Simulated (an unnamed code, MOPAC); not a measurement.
Reaction (SMILES): C(C#N)=C + 2 C (CH4) -> C#N (CHN) [formonitrile] + C=C (C2H4) [ethene] + CC (C2H6)

Wanted: bond separation energy (enthalpy at 298 K), in kcal/mol. Terms: non-relativistic; six Cartesian d functions in 6-31G* and its kin unless marked 5d; dispersion terms only where a functional's name holds one; spin-orbit terms left out. Ab initio and DFT rows: single points at B3LYP-D3(BJ) geometries (unnamed code), with unscaled harmonic terms from B3LYP/6-31G* (unnamed code) at its own minima. Semi-empirical rows: MOPAC heats of formation at their own minima for 298 K. The Hartree-Fock reference of C=CC#N is unstable towards a lower, spin-broken solution.

```
species     coefficient  E at HF/6-31G* (unnamed code), Eh  E at PBE/def2-TZVPD (unnamed code), Eh  H(298 K) - E, kcal/mol  heat of formation at PM3 (MOPAC), kcal/mol
----------  -----------  ---------------------------  --------------------------------  ----------------------  ------------------------------------------
C=CC#N               -1                   -169.76683                        -170.67907                   35.17                                       50.12
C#N (CHN)            +1                    -92.87464                         -93.34719                   12.52                                       32.94
C (CH4)              -2                    -40.19509                         -40.46301                   30.76                                      -13.03
C=C (C2H4)           +1                    -78.03148                         -78.50050                   34.64                                       16.61
CC (C2H6)            +1                    -79.22860                         -79.73096                   49.98                                      -18.16
```

Measured values: Active Thermochemical Tables 1.112 (ions: stationary electron), as tabulated in the package chemicals; G2/97 table in ASE (Curtiss et al.); they hold spin-orbit and core effects, anharmonicity.  Value to compare with, the measured value: 15.9 kcal/mol. 1 Eh = 627.5095 kcal/mol.

Problem. Work the quantity out at each level, and compare with the measured value.

Solution. 
- HF/6-31G*: the sum of coefficient times E is 0.02229 Eh, or 13.99 kcal/mol; the thermal terms add 0.45. Result: 14.4 kcal/mol. Its error against the measured value is -1.5 kcal/mol.
- PBE/def2-TZVPD: the sum of coefficient times E is 0.02644 Eh, or 16.59 kcal/mol; the thermal terms add 0.45. Result: 17.0 kcal/mol. Its error against the measured value is 1.1 kcal/mol.
- PM3: the sum of coefficient times heat of formation is 7.33 kcal/mol; it needs no thermal term. Its error against the measured value is -8.6 kcal/mol.
